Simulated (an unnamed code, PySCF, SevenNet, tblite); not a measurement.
Zinc-blende AlP, lattice constant a

Reference value: 5.451 Å (measured, static lattice: zero-point anharmonic expansion removed; as tabulated in Mejia-Rodriguez and Trickey (2018), arXiv:1807.09216).

```json
[
 {"level (code)": "GFN2-xTB (tblite)", "value (Å)": "5.522", "error (%)": "+1.30"},
 {"level (code)": "SevenNet-0", "value (Å)": "5.504", "error (%)": "+0.97"},
 {"level (code)": "LDA (unnamed code)", "value (Å)": "5.434", "error (%)": "-0.31"},
 {"level (code)": "PBE (unnamed code)", "value (Å)": "5.508", "error (%)": "+1.05"},
 {"level (code)": "PBEsol-D3(BJ) (unnamed code)", "value (Å)": "5.427", "error (%)": "-0.44"},
 {"level (code)": "HSE06 (unnamed code)", "value (Å)": "5.476", "error (%)": "+0.46"},
 {"level (code)": "Hartree–Fock (unnamed code)", "value (Å)": "5.538", "error (%)": "+1.60"},
 {"level (code)": "MP2 (PySCF)", "value (Å)": "5.441 ± 0.02", "error (%)": "-0.18"},
 {"level (code)": "CCSD(T) (PySCF)", "value (Å)": "5.465 ± 0.02", "error (%)": "+0.26"}
]
```

Once the reference is moved by up to 0.10 % (a margin picked here for doubts on the reference and the settings) and values within 0.10 % count as equal, the nearest by central values can be MP2 (-0.18 %) or CCSD(T) (+0.26 %). Their bars of ±0.02 Å are wider than their lead over LDA, PBEsol-D3(BJ) and HSE06, so these five can't be ranked firmly. Farthest off of all nine levels: Hartree–Fock (+1.60 %). Within 2 %: GFN2-xTB, SevenNet-0, LDA, PBE, PBEsol-D3(BJ), HSE06, Hartree–Fock, MP2, CCSD(T).

A ± on a computed value is a rough bar: the spread of its extrapolation, a floor set from checks against published values, or a statistical error. GFN2-xTB: the method was fitted mainly to molecules. GFN2-xTB: the run uses a supercell at the zone centre in place of a k mesh. Cutoffs and k meshes differ between the levels. The unnamed code's density-functional and Hartree–Fock values are scalar-relativistic unless marked +SOC, with PAW data made under PBE.

Machine-learned potentials (SevenNet-0) are trained on DFT data: a solid inside that data is no test of them.

Differences are worked out from the printed values.

The unnamed code is an electronic-structure program.
